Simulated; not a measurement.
# AlPH (quartet): one geometry, many settings at distance Al1–H3 = 2.221 Å

What do other methods and options give for AlPH (quartet) at this geometry, and how long do they take?

Program: an electronic-structure code, Gaussian basis. Level of theory: the settings change from run to run. These are calculated values, not measurements.

18 further runs of the same task are left out: 14 that didn't finish, 4 set aside as unsound or not needed.

**1. What is computed**

The geometry derives from a PBE0/def2-TZVP stationary point (not a proven minimum). One bond is set to the value named and the two fragments are kept rigid.

3 atoms, charge 0, spin multiplicity 4.

Atoms are counted from 1 here; the program's logs count them from 0.

Bond lengths: Al1–P2 2.386 Å.

**2. NEVPT4(SD)(7,7)/6-31G**

File in.yaml:

```yaml
crystal:
  periodic: [false, false, false]
  atoms:
    - {symbol: Al, position_ang: [0.000000, -0.116845, 1.232817]}
    - {symbol: P, position_ang: [0.000000, 0.041860, -1.148132]}
    - {symbol: H, position_ang: [0.000000, 1.841494, 2.280551]}
basis:
  gaussian: {orbitals: 6-31G}
magnetization: {spin_polarized: false, initial_magnetization: 3}
correlation: {method: fic_nevpt4_sd, electrons: valence, active_space: {window: {electrons: 7, orbitals: 7}, states: [{multiplicity: 4, weights: [1, 1]}, {multiplicity: 6, weights: [1]}]}}
scf: {lower_state_search: off}
```

The run is started by

```console
$ dft run in.yaml --threads 1 --pin off --events-out ev --progress --plain --max-ram 2393MiB
```

Standard output:

```text
Functional definition: HF
  name "HF"
  cite "Fock, Z. Phys. 61, 126 (1930) doi:10.1007/BF01340294"
  parent pbe
  exchange = exact_x
  correlation = 0
these checks for a lower state are left out or cut short: stability, starts, cluster_reference, orbital_swaps, neighbouring_geometries, increment
557 factors; integrals over basis functions are off by at most 1.3e-7 eV
mean field evaluation 1: about -15865.4694 eV, gradient 6.9e0 eV
mean field evaluation 2: about -15865.4716 eV, gradient 6.9e0 eV
mean field evaluation 4: about -15866.2363 eV, gradient 1.2e0 eV
mean field evaluation 8: about -15866.3095 eV, gradient 9.9e-3 eV
mean field -15866.30952154 eV, -583.0761203459 hartree, gradient 1.2e-6 eV, S^2 3.750000; 0 other end points of the search recorded, 0 dependent functions left out
reference -15866.30952154 eV, -583.0761203459 hartree; 16, 13 occupied and 12, 15 virtual orbitals, 557 factors
state -15867.14910639 eV, -583.1069745198 hartree
state -15866.13151494 eV, -583.0695787237 hartree
state -15867.14910639 eV, -583.1069745198 hartree; corrected -15868.59103224 eV, -583.1599643173 hartree
state -15866.13151494 eV, -583.0695787237 hartree; corrected -15867.57301314 eV, -583.1225528055 hartree
state -15864.58682691 eV, -583.0128124859 hartree
state -15864.58682691 eV, -583.0128124859 hartree; corrected -15865.94082828 eV, -583.0625711183 hartree
Total energy: -15867.36829122 eV, -583.1150294137 hartree
Checks for a lower state left out: stability, starts, cluster_reference, orbital_swaps, neighbouring_geometries, increment
```

Wall time 1.4 s (1 thread of Arm Neoverse V2, shared host).

From the report: 220 determinants; active occupations (of the averaged states) 1.92, 1.33, 1.28, 1.00, 0.98, 0.40, 0.08.

**3. CCSDT(Q)/B on UHF/cc-pVDZ**

File in.yaml:

```yaml
crystal:
  periodic: [false, false, false]
  atoms:
    - {symbol: Al, position_ang: [0.000000, -0.116845, 1.232817]}
    - {symbol: P, position_ang: [0.000000, 0.041860, -1.148132]}
    - {symbol: H, position_ang: [0.000000, 1.841494, 2.280551]}
basis:
  gaussian: {orbitals: cc-pVDZ}
magnetization: {spin_polarized: true, initial_magnetization: 3}
correlation: {method: ccsdt_q_b, electrons: outside_noble_gas, diis_vectors: 12}
scf: {lower_state_search: full}
```

Launched as before.

Standard output, shortened:

```text
Functional definition: HF
  name "HF"
  cite "Fock, Z. Phys. 61, 126 (1930) doi:10.1007/BF01340294"
  parent pbe
[...]
758 factors; integrals over basis functions are off by at most 2.5e-7 eV
[...]
mean field -15868.23755562 eV, -583.1469742912 hartree, gradient 2.6e-6 eV, S^2 3.863832; 15 other end points of the search recorded, 0 dependent functions left out
determinant -15868.23755562 eV, -583.1469742912 hartree, with singles and doubles -15872.45336852 eV, -583.3019025577 hartree
determinant -15866.91264769 eV, -583.0982848230 hartree, with singles and doubles -15871.22869865 eV, -583.2568967702 hartree
determinant -15866.75387268 eV, -583.0924499489 hartree, with singles and doubles -15871.11944537 eV, -583.2528817864 hartree
determinant -15865.78241047 eV, -583.0567493713 hartree, with singles and doubles -15870.19676685 eV, -583.2189739761 hartree
determinant -15865.72331055 eV, -583.0545774892 hartree, with singles and doubles -15870.36140770 eV, -583.2250244157 hartree
10 core orbitals not correlated: weight in the atoms' cores, before any rotation towards them, 1.000 or more for the frozen orbitals, at most 0.000 for the correlated occupied ones
reference -15868.23755562 eV, -583.1469742912 hartree; 6, 3 occupied and 25, 28 virtual orbitals, 758 factors
second order -3.19145958 eV of doubles, -0.00000000 eV of singles
cycle   1  -3.81463569 eV  change   -6.2e-1 eV  update   8.8e-2
[...]
cycle  22  -4.39980153 eV  change   -3.4e-7 eV  update   5.8e-7
perturbative correction -0.00968391 eV, -0.0003558770 hartree
Total energy: -15872.64704106 eV, -583.3090198923 hartree
```

Run time: 13 s. Hardware: 1 thread of Arm Neoverse V2, shared host.

From the report: ⟨S²⟩ of the determinant 3.864 (pure quartet: 3.75); correlation -4.4095 eV; T1 0.044; largest double amplitude 0.07.

**4. CCSD on ROHF/6-31G**

File in.yaml:

```yaml
crystal:
  periodic: [false, false, false]
  atoms:
    - {symbol: Al, position_ang: [0.000000, -0.116845, 1.232817]}
    - {symbol: P, position_ang: [0.000000, 0.041860, -1.148132]}
    - {symbol: H, position_ang: [0.000000, 1.841494, 2.280551]}
basis:
  gaussian: {orbitals: 6-31G}
magnetization: {spin_polarized: false, initial_magnetization: 3}
correlation: {method: ccsd, electrons: all}
```

Launched as before.

Standard output, shortened:

```text
Functional definition: HF
  name "HF"
  cite "Fock, Z. Phys. 61, 126 (1930) doi:10.1007/BF01340294"
  parent pbe
[...]
310 factors; integrals over basis functions are off by at most 1.3e-4 eV
[...]
mean field -15866.30944558 eV, -583.0761175542 hartree, gradient 1.1e-6 eV, S^2 3.750000; 6 other end points of the search recorded, 0 dependent functions left out
[...]
determinant -15866.30944558 eV, -583.0761175542 hartree, with singles and doubles -15868.72425418 eV, -583.1648601337 hartree
determinant -15864.94777614 eV, -583.0260771253 hartree, with singles and doubles -15867.66925738 eV, -583.1260897161 hartree
determinant -15863.97014885 eV, -582.9901499849 hartree, with singles and doubles -15866.90537447 eV, -583.0980175371 hartree
reference -15866.30944558 eV, -583.0761175542 hartree; 16, 13 occupied and 12, 15 virtual orbitals, 310 factors
second order -1.65838856 eV of doubles, -0.06090836 eV of singles
cycle   1  -2.41425781 eV  change    5.5e-4 eV  update   3.0e-3
[...]
cycle   9  -2.41626733 eV  change    1.1e-5 eV  update   1.4e-5
Total energy: -15868.72571291 eV, -583.1649137407 hartree
```

Run time: 1.6 s. Hardware: 1 thread of Arm Neoverse V2, shared host.

From the report: correlation -2.4163 eV; T1 0.022; largest double amplitude 0.08.

**5. CCSDT on UHF/cc-pVDZ**

in.yaml, as its differences from that of step 4:

```diff
@@ -7,4 +7,4 @@
 basis:
-  gaussian: {orbitals: 6-31G}
-magnetization: {spin_polarized: false, initial_magnetization: 3}
-correlation: {method: ccsd, electrons: all}
+  gaussian: {orbitals: cc-pVDZ}
+magnetization: {spin_polarized: true, initial_magnetization: 3}
+correlation: {method: ccsdt, electrons: outside_noble_gas}
```

Launched as before.

Standard output, shortened:

```text
Functional definition: HF
  name "HF"
  cite "Fock, Z. Phys. 61, 126 (1930) doi:10.1007/BF01340294"
  parent pbe
[...]
758 factors; integrals over basis functions are off by at most 2.5e-7 eV
[...]
mean field -15868.23755562 eV, -583.1469742912 hartree, gradient 2.6e-6 eV, S^2 3.863832; 11 other end points of the search recorded, 0 dependent functions left out
determinant -15868.23755562 eV, -583.1469742912 hartree, with singles and doubles -15872.45336852 eV, -583.3019025577 hartree
determinant -15866.91264769 eV, -583.0982848230 hartree, with singles and doubles -15871.22869865 eV, -583.2568967702 hartree
determinant -15866.75387268 eV, -583.0924499489 hartree, with singles and doubles -15871.11944537 eV, -583.2528817864 hartree
determinant -15865.78241047 eV, -583.0567493713 hartree, with singles and doubles -15870.19676685 eV, -583.2189739761 hartree
determinant -15865.72331055 eV, -583.0545774892 hartree, with singles and doubles -15870.36140770 eV, -583.2250244157 hartree
10 core orbitals not correlated: weight in the atoms' cores, before any rotation towards them, 1.000 or more for the frozen orbitals, at most 0.000 for the correlated occupied ones
reference -15868.23755562 eV, -583.1469742912 hartree; 6, 3 occupied and 25, 28 virtual orbitals, 758 factors
second order -3.19145958 eV of doubles, -0.00000000 eV of singles
cycle   1  -3.81463569 eV  change   -6.2e-1 eV  update   8.8e-2
[...]
cycle  22  -4.39980112 eV  change    4.6e-7 eV  update   9.4e-7
Total energy: -15872.63735674 eV, -583.3086640000 hartree
```

It took 7 s on 1 thread of Arm Neoverse V2, shared host.

From the report: ⟨S²⟩ of the determinant 3.864 (pure quartet: 3.75); correlation -4.3998 eV; T1 0.044; largest double amplitude 0.07.

**6. CCSDT on UHF/def2-SVP**

in.yaml, as its differences from that of step 5:

```diff
@@ -7,4 +7,6 @@
 basis:
-  gaussian: {orbitals: cc-pVDZ}
+  gaussian: {orbitals: def2-SVP}
 magnetization: {spin_polarized: true, initial_magnetization: 3}
 correlation: {method: ccsdt, electrons: outside_noble_gas}
+scf: {lower_state_search: off}
+output: {forces: true}
```

Launched as before.

Standard output, shortened:

```text
Functional definition: HF
  name "HF"
  cite "Fock, Z. Phys. 61, 126 (1930) doi:10.1007/BF01340294"
  parent pbe
[...]
626 factors; integrals over basis functions are off by at most 1.8e-7 eV
[...]
mean field -15862.99306911 eV, -582.9542429667 hartree, gradient 2.9e-6 eV, S^2 3.860701; 0 other end points of the search recorded, 0 dependent functions left out
10 core orbitals not correlated: weight in the atoms' cores, before any rotation towards them, 1.000 or more for the frozen orbitals, at most 0.000 for the correlated occupied ones
reference -15862.99306911 eV, -582.9542429667 hartree; 6, 3 occupied and 25, 28 virtual orbitals, 626 factors
second order -3.09205444 eV of doubles, -0.00000000 eV of singles
cycle   1  -3.68576075 eV  change   -5.9e-1 eV  update   8.6e-2
[...]
cycle  23  -4.25528988 eV  change    2.8e-7 eV  update   4.9e-7
[...]
Total energy: -15867.24835898 eV, -583.1106219854 hartree
Atom 0 at     0.000000    -0.116845     1.232817 Å, force    -0.000000     1.783368     1.162672 eV/Å
Atom 1 at     0.000000     0.041860    -1.148132 Å, force     0.000000     0.028257    -0.173105 eV/Å
Atom 2 at     0.000000     1.841494     2.280551 Å, force    -0.000000    -1.811626    -0.989567 eV/Å
Dipole moment:     0.000000    -0.352906    -0.084702 e Å
Checks for a lower state left out: starts, cluster_reference, orbital_swaps, neighbouring_geometries, increment
```

Run time: 32 s. Hardware: 1 thread of Arm Neoverse V2, shared host; peak memory 0.42 GiB.

From the report: ⟨S²⟩ of the determinant 3.861 (pure quartet: 3.75); correlation -4.2553 eV; T1 0.043; largest double amplitude 0.07.

**7. All runs side by side**

```
                                         level         correlated  functions  energy (eV)   time
NEVPT4(SD)(7,7)/6-31G (mean of several states)            valence         28  -15867.3683  1.4 s
                     CCSDT(Q)/B on UHF/cc-pVDZ  outside noble gas         41  -15872.6470   13 s
                            CCSD on ROHF/6-31G                all         28  -15868.7257  1.6 s
                          CCSDT on UHF/cc-pVDZ  outside noble gas         41  -15872.6374    7 s
                         CCSDT on UHF/def2-SVP  outside noble gas         41  -15867.2484   32 s
```

**8. Results**

| quantity | value |
| --- | --- |
| runs | 5 |
| quickest | NEVPT4(SD)(7,7)/6-31G (mean of several states), 1.4 s |
| slowest | CCSDT on UHF/def2-SVP, 32 s |

In words: Total energies in different bases, with other cores or another treatment of relativity can't be set against each other. CCSDT on UHF/def2-SVP took 22 times as long as NEVPT4(SD)(7,7)/6-31G (mean of several states); the jobs differ in more than the method.
